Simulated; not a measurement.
# C₅H₁₂S: single points with varied inputs, part 2 of 2

Gaussian basis; the settings change from run to run. The steps go on from the part before.

### Step 7. PBEsol/def2-mTZVP

Options: a grid of angular degree 11, D3(BJ) dispersion.

The input, in.yaml:

```yaml
crystal:
  periodic: [false, false, false]
  atoms:
    - {symbol: C, position_ang: [-1.831238, -1.155343, -0.311686]}
    - {symbol: C, position_ang: [-0.343270, -1.035312, -0.031511]}
    - {symbol: C, position_ang: [0.186435, 0.394196, -0.061349]}
    - {symbol: C, position_ang: [-0.367850, 1.237177, 1.079992]}
    - {symbol: C, position_ang: [1.710500, 0.429656, -0.011096]}
    - {symbol: S, position_ang: [2.563806, -0.315965, -1.424991]}
    - {symbol: H, position_ang: [-2.142387, -2.202140, -0.329076]}
    - {symbol: H, position_ang: [-2.436870, -0.648766, 0.443367]}
    - {symbol: H, position_ang: [-2.081916, -0.721243, -1.284007]}
    - {symbol: H, position_ang: [0.211097, -1.622941, -0.769107]}
    - {symbol: H, position_ang: [-0.113153, -1.471883, 0.949067]}
    - {symbol: H, position_ang: [-0.124850, 0.852467, -1.010155]}
    - {symbol: H, position_ang: [-0.075967, 0.816816, 2.047828]}
    - {symbol: H, position_ang: [0.006995, 2.262928, 1.035160]}
    - {symbol: H, position_ang: [-1.457902, 1.283313, 1.053196]}
    - {symbol: H, position_ang: [2.068445, 1.454044, 0.110175]}
    - {symbol: H, position_ang: [2.070183, -0.135323, 0.854952]}
    - {symbol: H, position_ang: [2.157939, 0.578317, -2.340780]}
basis:
  gaussian: {orbitals: def2-mTZVP, final_grid: {core_spheres: 5, valence_spheres: 4, degree: 11}}
hamiltonian: {xc: {name: PBEsol}, dispersion: d3bj}
```

Launch:

```sh
dft run in.yaml --threads 2 --pin off --events-out ev --progress --plain --max-ram 20480MiB --backend cpu
```

Log:

```text
Functional definition: PBEsol
  name "PBEsol"
  cite "Perdew et al., Phys. Rev. Lett. 100, 136406 (2008) doi:10.1103/PhysRevLett.100.136406"
  cite "Perdew, Burke & Ernzerhof, Phys. Rev. Lett. 77, 3865 (1996) doi:10.1103/PhysRevLett.77.3865"
  parent pbesol
  exchange = pbesol_x
  correlation = pbesol_c
1674 factors; their error is unknown
mean field evaluation 1: about -16142.6406 eV, gradient 9.5e1 eV
mean field evaluation 2: about -16043.0061 eV, gradient 2.0e2 eV
mean field evaluation 4: about -16163.9280 eV, gradient 1.6e1 eV
mean field evaluation 8: about -16164.5176 eV, gradient 4.2e-1 eV
mean field evaluation 16: about -16164.4509 eV, gradient 6.4e-3 eV
mean field -16164.45086904 eV, -594.0326127788 hartree, gradient 2.3e-5 eV, S^2 0.000000; 0 other end points of the search recorded, 0 dependent functions left out
reference -16164.45089068 eV, -594.0326135740 hartree; 29, 29 occupied and 124, 124 virtual orbitals, 1674 factors
Total energy: -16164.62535968 eV, -594.0390251915 hartree
```

Run time: 1.3 s. Hardware: 2 threads of AMD EPYC 7R13, shared host.

### Step 8. MP2/def2-SVP

Set apart from the defaults: density fitting with cc-pVTZ-jkfit, a grid of angular degree 23, finite nuclei.

Changes to in.yaml since step 7:

```diff
@@ -22,3 +22,4 @@
 basis:
-  gaussian: {orbitals: def2-mTZVP, final_grid: {core_spheres: 5, valence_spheres: 4, degree: 11}}
-hamiltonian: {xc: {name: PBEsol}, dispersion: d3bj}
+  gaussian: {orbitals: def2-SVP, fitting: {mean_field: cc-pVTZ-jkfit}, final_grid: {core_spheres: 8, valence_spheres: 7, degree: 23}, nuclear_model: gaussian}
+hamiltonian: {xc: {name: HF}}
+correlation: {method: mp2}
```

Same command.

Log:

```text
Functional definition: HF
  name "HF"
  cite "Fock, Z. Phys. 61, 126 (1930) doi:10.1007/BF01340294"
  parent pbe
  exchange = exact_x
  correlation = 0
876 factors; integrals over basis functions are off by at most 1.1e-1 eV
mean field evaluation 1: about -16148.8744 eV, gradient 3.4e1 eV
mean field evaluation 2: about -16152.0563 eV, gradient 1.2e1 eV
mean field evaluation 4: about -16152.5061 eV, gradient 5.8e-1 eV
mean field -16152.50773001 eV, -593.5937105150 hartree, gradient 1.4e-6 eV, S^2 0.000000; 0 other end points of the search recorded, 0 dependent functions left out
10 core orbitals not correlated: weight in the atoms' cores, before any rotation towards them, 1.000 or more for the frozen orbitals, at most 0.000 for the correlated occupied ones
reference -16152.50773001 eV, -593.5937105150 hartree; 19, 19 occupied and 119, 119 virtual orbitals, 876 factors
second order -23.44907217 eV of doubles, -0.00000000 eV of singles
Total energy: -16175.95680218 eV, -594.4554480227 hartree
```

Run time: 1.4 s. Hardware: 2 threads of AMD EPYC 7R13, shared host.

### Step 9. r2SCAN/def2-SVP

This run has coordinates scaled by 1.05, D4 dispersion, the search for lower states set to off.

The input, in.yaml:

```yaml
crystal:
  periodic: [false, false, false]
  atoms:
    - {symbol: C, position_ang: [-1.922800, -1.213110, -0.327271]}
    - {symbol: C, position_ang: [-0.360433, -1.087077, -0.033086]}
    - {symbol: C, position_ang: [0.195756, 0.413906, -0.064416]}
    - {symbol: C, position_ang: [-0.386242, 1.299036, 1.133991]}
    - {symbol: C, position_ang: [1.796025, 0.451139, -0.011651]}
    - {symbol: S, position_ang: [2.691997, -0.331764, -1.496240]}
    - {symbol: H, position_ang: [-2.249506, -2.312247, -0.345530]}
    - {symbol: H, position_ang: [-2.558714, -0.681204, 0.465535]}
    - {symbol: H, position_ang: [-2.186011, -0.757305, -1.348207]}
    - {symbol: H, position_ang: [0.221652, -1.704089, -0.807563]}
    - {symbol: H, position_ang: [-0.118810, -1.545477, 0.996520]}
    - {symbol: H, position_ang: [-0.131092, 0.895090, -1.060662]}
    - {symbol: H, position_ang: [-0.079765, 0.857657, 2.150219]}
    - {symbol: H, position_ang: [0.007344, 2.376074, 1.086918]}
    - {symbol: H, position_ang: [-1.530797, 1.347479, 1.105856]}
    - {symbol: H, position_ang: [2.171867, 1.526746, 0.115683]}
    - {symbol: H, position_ang: [2.173692, -0.142089, 0.897699]}
    - {symbol: H, position_ang: [2.265836, 0.607233, -2.457819]}
basis:
  gaussian: {orbitals: def2-SVP}
hamiltonian: {xc: {name: r2SCAN}, dispersion: d4}
scf: {lower_state_search: off}
output: {forces: true}
```

The command is unchanged.

Log, shortened:

```text
Functional definition: r2SCAN
  name "r2SCAN"
  cite "Furness, Kaplan, Ning, Perdew & Sun, J. Phys. Chem. Lett. 11, 8208 (2020) doi:10.1021/acs.jpclett.0c02405"
  cite "Furness, Kaplan, Ning, Perdew & Sun, J. Phys. Chem. Lett. 11, 9248 (2020) doi:10.1021/acs.jpclett.0c03077"
  parent r2scan
[...]
1691 factors; their error is unknown
[...]
mean field -16204.44530802 eV, -595.5023813023 hartree, gradient 9.6e-6 eV, S^2 0.000000; 0 other end points of the search recorded, 0 dependent functions left out
[...]
reference -16204.44531991 eV, -595.5023817391 hartree; 29, 29 occupied and 119, 119 virtual orbitals, 1691 factors
Total energy: -16204.55151797 eV, -595.5062844459 hartree
Atom 0 at    -1.922800    -1.213110    -0.327271 Å, force     0.187705     0.070448     0.009259 eV/Å
Atom 1 at    -0.360433    -1.087077    -0.033086 Å, force    -0.066946     0.108209     0.000175 eV/Å
[...]
Atom 10 at    -0.118810    -1.545477     0.996520 Å, force    -0.302252     0.555878    -1.177663 eV/Å
Atom 11 at    -0.131092     0.895090    -1.060662 Å, force     0.381670    -0.547878     1.144781 eV/Å
Atom 12 at    -0.079765     0.857657     2.150219 Å, force    -0.343871     0.489287    -1.211948 eV/Å
Atom 13 at     0.007344     2.376074     1.086918 Å, force    -0.440721    -1.280849     0.015147 eV/Å
Atom 14 at    -1.530797     1.347479     1.105856 Å, force     1.349706    -0.094027    -0.019808 eV/Å
Atom 15 at     2.171867     1.526746     0.115683 Å, force    -0.457213    -1.232384    -0.200352 eV/Å
Atom 16 at     2.173692    -0.142089     0.897699 Å, force    -0.431701     0.637635    -1.114027 eV/Å
Atom 17 at     2.265836     0.607233    -2.457819 Å, force     0.342192    -0.820089     0.942294 eV/Å
Dipole moment:    -0.222663     0.234347     0.101068 e Å
Checks for a lower state left out: stability, starts, cluster_reference, orbital_swaps, neighbouring_geometries, increment
```

It took 3.3 s on 2 threads of AMD EPYC 7R13, shared host.

Largest force 1.600 eV/Å, dipole 1.63 D.

### Step 10. HSE06/aug-pcseg-2

Options: multiplicity 3, density fitting with def2-universal-jkfit.

The input, in.yaml:

```yaml
crystal:
  periodic: [false, false, false]
  atoms:
    - {symbol: C, position_ang: [-1.831238, -1.155343, -0.311686]}
    - {symbol: C, position_ang: [-0.343270, -1.035312, -0.031511]}
    - {symbol: C, position_ang: [0.186435, 0.394196, -0.061349]}
    - {symbol: C, position_ang: [-0.367850, 1.237177, 1.079992]}
    - {symbol: C, position_ang: [1.710500, 0.429656, -0.011096]}
    - {symbol: S, position_ang: [2.563806, -0.315965, -1.424991]}
    - {symbol: H, position_ang: [-2.142387, -2.202140, -0.329076]}
    - {symbol: H, position_ang: [-2.436870, -0.648766, 0.443367]}
    - {symbol: H, position_ang: [-2.081916, -0.721243, -1.284007]}
    - {symbol: H, position_ang: [0.211097, -1.622941, -0.769107]}
    - {symbol: H, position_ang: [-0.113153, -1.471883, 0.949067]}
    - {symbol: H, position_ang: [-0.124850, 0.852467, -1.010155]}
    - {symbol: H, position_ang: [-0.075967, 0.816816, 2.047828]}
    - {symbol: H, position_ang: [0.006995, 2.262928, 1.035160]}
    - {symbol: H, position_ang: [-1.457902, 1.283313, 1.053196]}
    - {symbol: H, position_ang: [2.068445, 1.454044, 0.110175]}
    - {symbol: H, position_ang: [2.070183, -0.135323, 0.854952]}
    - {symbol: H, position_ang: [2.157939, 0.578317, -2.340780]}
basis:
  gaussian: {orbitals: aug-pcseg-2, fitting: {mean_field: def2-universal-jkfit}}
magnetization: {spin_polarized: true, initial_magnetization: 2}
hamiltonian: {xc: {name: HSE06}}
output: {forces: true}
```

Launch:

```sh
dft run in.yaml --threads 2 --pin off --events-out ev --progress --plain --max-ram 20480MiB --backend cuda --devices 0, --max-vram 18GiB
```

Log:

```text
Functional definition: HSE06
  name "HSE06"
  cite "Heyd, Scuseria & Ernzerhof, J. Chem. Phys. 118, 8207 (2003) doi:10.1063/1.1564060"
  cite "Krukau, Vydrov, Izmaylov & Scuseria, J. Chem. Phys. 125, 224106 (2006) doi:10.1063/1.2404663"
  cite "Heyd & Scuseria, J. Chem. Phys. 120, 7274 (2004) doi:10.1063/1.1668634"
  cite "Ernzerhof & Perdew, J. Chem. Phys. 109, 3313 (1998) doi:10.1063/1.476928"
  cite "Perdew, Burke & Ernzerhof, Phys. Rev. Lett. 77, 3865 (1996) doi:10.1103/PhysRevLett.77.3865"
  parent pbe
  parameter a = 0.25
  parameter omega = 0.11/bohr
  # The whole range is PBE's own exchange, as in plane waves. The composition of these papers is wPBEh.
  exchange = pbe_x - a*pbe_x_sr(omega) + a*exact_x_sr(omega)
  correlation = pbe_c
719 factors; integrals over basis functions are off by at most 1.2e0 eV
719 factors; integrals over basis functions are off by at most 5.9e-7 eV
mean field evaluation 1: about -16181.5822 eV, gradient 6.5e1 eV
mean field evaluation 2: about -16073.1274 eV, gradient 1.5e2 eV
mean field evaluation 4: about -16199.7673 eV, gradient 2.2e1 eV
mean field evaluation 8: about -16203.2734 eV, gradient 3.7e-1 eV
mean field evaluation 16: about -16203.2727 eV, gradient 2.1e-3 eV
mean field evaluation 32: about -16203.1511 eV, gradient 1.3e0 eV
mean field -16203.27272675 eV, -595.4592897352 hartree, gradient 1.5e-5 eV, S^2 2.006580; 6 other end points of the search recorded, 0 dependent functions left out
the calculation of the forces begins
reference -16203.27283536 eV, -595.4592937265 hartree; 30, 28 occupied and 526, 528 virtual orbitals, 719 factors
Total energy: -16203.27283536 eV, -595.4592937265 hartree
Atom 0 at    -1.831238    -1.155343    -0.311686 Å, force    -0.058200     0.036878    -0.062680 eV/Å
Atom 1 at    -0.343270    -1.035312    -0.031511 Å, force     0.030202    -0.089352     0.145062 eV/Å
Atom 2 at     0.186435     0.394196    -0.061349 Å, force    -0.328458     0.258979    -0.290213 eV/Å
Atom 3 at    -0.367850     1.237177     1.079992 Å, force     0.080928     0.088177     0.086804 eV/Å
Atom 4 at     1.710500     0.429656    -0.011096 Å, force    -0.226158     0.060985     0.346344 eV/Å
Atom 5 at     2.563806    -0.315965    -1.424991 Å, force     1.783294    -3.263680     1.901464 eV/Å
Atom 6 at    -2.142387    -2.202140    -0.329076 Å, force     0.025398     0.027673     0.012667 eV/Å
Atom 7 at    -2.436870    -0.648766     0.443367 Å, force     0.036498    -0.028574    -0.025248 eV/Å
Atom 8 at    -2.081916    -0.721243    -1.284007 Å, force    -0.001420    -0.012396     0.039271 eV/Å
Atom 9 at     0.211097    -1.622941    -0.769107 Å, force    -0.002673    -0.116624    -0.007703 eV/Å
Atom 10 at    -0.113153    -1.471883     0.949067 Å, force     0.019899    -0.048156    -0.100944 eV/Å
Atom 11 at    -0.124850     0.852467    -1.010155 Å, force     0.040217     0.039113     0.013580 eV/Å
Atom 12 at    -0.075967     0.816816     2.047828 Å, force    -0.013217     0.019909    -0.025778 eV/Å
Atom 13 at     0.006995     2.262928     1.035160 Å, force    -0.026828    -0.051379    -0.017667 eV/Å
Atom 14 at    -1.457902     1.283313     1.053196 Å, force     0.012533    -0.028599    -0.035263 eV/Å
Atom 15 at     2.068445     1.454044     0.110175 Å, force     0.087231     0.395575    -0.346401 eV/Å
Atom 16 at     2.070183    -0.135323     0.854952 Å, force     0.087467    -0.052847    -0.228425 eV/Å
Atom 17 at     2.157939     0.578317    -2.340780 Å, force    -1.546715     2.764317    -1.404873 eV/Å
Dipole moment:    -0.252929    -0.185608     0.340278 e Å
```

It took 9.5 s on 1 × H100 (card shared with other runs) with 2 threads of AMD EPYC 7R13, shared host; peak host memory 1.3 GiB.

Largest force 4.177 eV/Å, dipole 2.22 D, ⟨S²⟩ 2.007.

### Step 11. The runs in one table

```tsv
level	charge	multiplicity	geometry	functions	energy (eV)	time
BCCD(T)/ANO-RCC-VTZP	0	1	relaxed	352	-16226.452	25 s
B2GP-PLYP/x2c-TZVPPall	-1	2	relaxed	365	-16237.375	40 s
r2SCANh/cc-pVDZ	0	1	relaxed	148	-16212.695	6.5 s
rPW86-PBE/def2-SVP	1	2	relaxed	148	-16222.562	14 s
wB97M-V/6-31G*	0	1	shaken	118	-16208.147	11 s
PBEsol/def2-mTZVP	0	1	relaxed	153	-16164.625	1.3 s
MP2/def2-SVP	0	1	relaxed	148	-16175.957	1.4 s
r2SCAN/def2-SVP	0	1	scaled	148	-16204.552	3.3 s
HSE06/aug-pcseg-2	0	3	relaxed	556	-16203.273	9.5 s
```

### Step 12. Results

What follows sums up all 2 parts.

| quantity | value |
| --- | --- |
| runs | 9 |
| quickest | PBEsol/def2-mTZVP, 1.3 s |
| slowest | B2GP-PLYP/x2c-TZVPPall, 40 s |
| spread of total energies, same state and geometry | 61.8 eV |

In words: Run time spans a factor of 31, from PBEsol/def2-mTZVP to B2GP-PLYP/x2c-TZVPPall. The jobs differ in tasks and options as well as level. Total energies at one charge and spin differ by 62 eV between levels, so only differences within one level mean anything. Some of these runs are scalar-relativistic and others not, which shifts the totals of all-electron atoms past neon by eV; core potentials, where a basis has them, take the core out of the total altogether. At the PBE0-D4/def2-TZVP geometry and in the same state, runs without warnings or point charges leave forces up to 0.48 eV/Å (r2SCANh/cc-pVDZ), against 10.2 eV/Å where the atoms were moved.
